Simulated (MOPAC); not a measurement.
A run for MOPAC: AM1 on CH4O (SMILES CO).

```
AM1 1SCF PRECISE CHARGE=0 THREADS=1
CH4O

C     -0.09153591 1     0.14581880 1     4.04513600 1
O      0.12911533 1    -0.77205980 1     2.98052118 1
H     -1.03466441 1    -0.05043626 1     4.56530851 1
H     -0.14253080 1     1.13539493 1     3.59503616 1
H      0.72749095 1     0.13267799 1     4.77146490 1
H      0.16844426 1    -1.66660933 1     3.33187375 1
```

It printed:

```
*******************************************************************************
 **                                                                           **
 **                              MOPAC v23.2.5                                **
 **                                                                           **
 *******************************************************************************
 ** MOPAC's Digital Object Identifier: https://doi.org/10.5281/zenodo.6511958 **
 **                                                                           **
 ** Please cite the open-source release paper for use of this MOPAC version:  **
 ** J. E. Moussa and J. J. P. Stewart (2026)                                  **
 ** MOPAC: An open-source semiempirical molecular orbital program             **
 ** J. Open Source Softw., 11(119), 8025, https://doi.org/10.21105/joss.08025 **
 *******************************************************************************

                              AM1 CALCULATION RESULTS

 *******************************************************************************
 *  AM1        - The AM1 Hamiltonian to be used
 *
 *
 *
 *                 CHARGE ON SYSTEM = 0
 *
 *
 *
 *  PRECISE    - TIGHTER CRITERIA TO BE USED
 *  1SCF       - DO 1 SCF AND THEN STOP
 *  THREADS=1  - MULTI-THREADING NOT USED
 *  T=         - A TIME OF 172800.0 SECONDS REQUESTED
 *  DUMP=N     - RESTART FILE WRITTEN EVERY 7200.0 SECONDS REQUESTED
 *******************************************************************************
AM1 1SCF PRECISE CHARGE=0 THREADS=1
 CH4O

   ATOM   CHEMICAL          X               Y               Z
  NUMBER   SYMBOL      (ANGSTROMS)     (ANGSTROMS)     (ANGSTROMS)

     1       C         -0.09153591  *   0.14581880  *   4.04513600  *
     2       O          0.12911533  *  -0.77205980  *   2.98052118  *
     3       H         -1.03466441  *  -0.05043626  *   4.56530851  *
     4       H         -0.14253080  *   1.13539493  *   3.59503616  *
     5       H          0.72749095  *   0.13267799  *   4.77146490  *
     6       H          0.16844426  *  -1.66660933  *   3.33187375  *



          CARTESIAN COORDINATES

    NO.       ATOM           X           Y           Z

     1         C         -0.0915      0.1458      4.0451
     2         O          0.1291     -0.7721      2.9805
     3         H         -1.0347     -0.0504      4.5653
     4         H         -0.1425      1.1354      3.5950
     5         H          0.7275      0.1327      4.7715
     6         H          0.1684     -1.6666      3.3319

  H: (AM1): M.J.S. DEWAR ET AL, J. AM. CHEM. SOC. 107 3902-3909 (1985)
  C: (AM1): M.J.S. DEWAR ET AL, J. AM. CHEM. SOC. 107 3902-3909 (1985)
  O: (AM1): M.J.S. DEWAR ET AL, J. AM. CHEM. SOC. 107 3902-3909 (1985)

           Empirical Formula: C H4 O  =     6 atoms



      MOLECULAR POINT GROUP   :   Cs


      RHF CALCULATION, NO. OF DOUBLY OCCUPIED LEVELS = 7


 -------------------------------------------------------------------------------
 AM1 1SCF PRECISE CHARGE=0 THREADS=1
 CH4O



     1SCF WAS SPECIFIED, SO BFGS WAS NOT USED
     SCF FIELD WAS ACHIEVED


                              AM1 CALCULATION
                                                       MOPAC v23.2.5 Linux




          FINAL HEAT OF FORMATION =        -55.76357 KCAL/MOL =    -233.31477 KJ/MOL


          COSMO AREA              =         66.34 SQUARE ANGSTROMS
          COSMO VOLUME            =         47.27 CUBIC ANGSTROMS

          IONIZATION POTENTIAL    =         11.201303 EV
          HOMO LUMO ENERGIES (EV) =        -11.201  3.673
          NO. OF FILLED LEVELS    =          7
          MOLECULAR WEIGHT        =         32.0420         POINT GROUP:  Cs

          MOLECULAR DIMENSIONS (Angstroms)

            Atom       Atom       Distance
            H     6    H     4     2.83146
            O     2    H     3     1.84611
            O     2    H     5     1.55925


          SCF CALCULATIONS        =          1





   ATOM   CHEMICAL          X               Y               Z
  NUMBER   SYMBOL      (ANGSTROMS)     (ANGSTROMS)     (ANGSTROMS)

     1       C         -0.09153591  *   0.14581880  *   4.04513600  *
     2       O          0.12911533  *  -0.77205980  *   2.98052118  *
     3       H         -1.03466441  *  -0.05043626  *   4.56530851  *
     4       H         -0.14253080  *   1.13539493  *   3.59503616  *
     5       H          0.72749095  *   0.13267799  *   4.77146490  *
     6       H          0.16844426  *  -1.66660933  *   3.33187375  *

                             CARTESIAN COORDINATES

   1    C       -0.091535910     0.145818800     4.045136000
   2    O        0.129115330    -0.772059800     2.980521180
   3    H       -1.034664410    -0.050436260     4.565308510
   4    H       -0.142530800     1.135394930     3.595036160
   5    H        0.727490950     0.132677990     4.771464900
   6    H        0.168444260    -1.666609330     3.331873750


           Empirical Formula: C H4 O  =     6 atoms



      MOLECULAR POINT GROUP   :   Cs


                  EIGENVALUES
 -37.68263 -27.37989 -18.26134 -15.43124 -15.29806 -12.55654 -11.20130   3.67281
   4.16455   4.31185   4.74279   6.31126


              NET ATOMIC CHARGES AND DIPOLE CONTRIBUTIONS

  ATOM NO.   TYPE          CHARGE      No. of ELECS.   s-Pop       p-Pop
    1          C          -0.064413        4.0644     1.22336     2.84105
    2          O          -0.331729        6.3317     1.86969     4.46204
    3          H           0.051941        0.9481     0.94806
    4          H           0.094065        0.9059     0.90594
    5          H           0.052161        0.9478     0.94784
    6          H           0.197974        0.8020     0.80203
 DIPOLE           X         Y         Z       TOTAL
 POINT-CHG.    -0.157     0.134     1.126     1.145
 HYBRID        -0.024    -0.395     0.481     0.623
 SUM           -0.182    -0.261     1.608     1.639


          ATOMIC ORBITAL ELECTRON POPULATIONS

     Atom    s        px        py        pz
    1  C   1.22336   0.98662   0.94532   0.90911
    2  O   1.86969   1.95552   1.18859   1.31793
    3  H   0.94806
    4  H   0.90594
    5  H   0.94784
    6  H   0.80203

 **********************
 *                    *
 * JOB ENDED NORMALLY *
 *                    *
 **********************




 == MOPAC DONE ==
```

The run finished.

Cost: roughly 0.03 core-seconds.
